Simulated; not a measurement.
Computed properties of MgBr₂

MgBr₂:
```yaml
crystal:
  lattice:
    - [3.88320, 0.00000, 0.00000]
    - [-1.94160, 3.36295, 0.00000]
    - [0.00000, 0.00000, 7.26981]
  atoms:
    - { symbol: Mg, position: [0.00000, 0.00000, 0.00000] }
    - { symbol: Br, position: [0.33333, 0.66667, 0.20730] }
    - { symbol: Br, position: [0.66667, 0.33333, 0.79270] }
```

Space group P-3m1 (No. 164), CdI2 type; conventional cell a = 3.883 Å, b = 3.883 Å, c = 7.270 Å, α = 90.00°, β = 90.00°, γ = 120.00°.

Method: PBE (plane waves, PAW). Structure relaxed to zero pressure with the same functional. Other levels are named where they apply.

**Cell and energy**

```yaml
volume_per_atom: 31.65 Å³
density: 3.22 g/cm³
Formation energy from the elements (no fitted shifts): -146 kJ/mol-atom
```

**Electronic structure**

```yaml
band_gap: 4.47 eV (direct)
valence_band_maximum: at Γ
conduction_band_minimum: at Γ
electron_effective_mass: 0.30, 0.30, 0.45 mₑ (principal values)
Hole effective mass, band 1 of 2 at the edge: 6.7 along x, 27 along z (mₑ)
Hole effective mass, band 2 of 2 at the edge: 0.39 along x, 27 along z (mₑ)
```

Measured values beside these (the calculation is for a static lattice, so differences also hold thermal and zero-point effects unless the basis says static lattice):

| quantity | measured | PBE | basis and source |
|---|---|---|---|
| ΔH_f (eV/atom) | -1.81 | -1.51 | room temperature; 298 K; as given in Amanda Wang, Ryan Kingsbury, Matthew McDermott et al., Scientific Reports (2021), doi:10.1038/s41598-021-94550-5 |

The workflow started from an entry of the Crystallography Open Database (COD). Its standing as an ambient phase is unchecked. Symmetry was held in the PBE relaxation; whether a distortion lowers the energy is not shown. The volume lies over 15 % above that of the usual cell of this phase: another minimum, or an error of the functional. A crystal of weakly bound layers computed without a dispersion correction: the cell and the soft elastic constants depend strongly on that. The references are the lowest solids computed at this level, not always the standard phases. Scalar-relativistic: spin–orbit coupling is off unless named, which matters more the heavier the elements.

Potentials: the later of the program's two PAW sets.
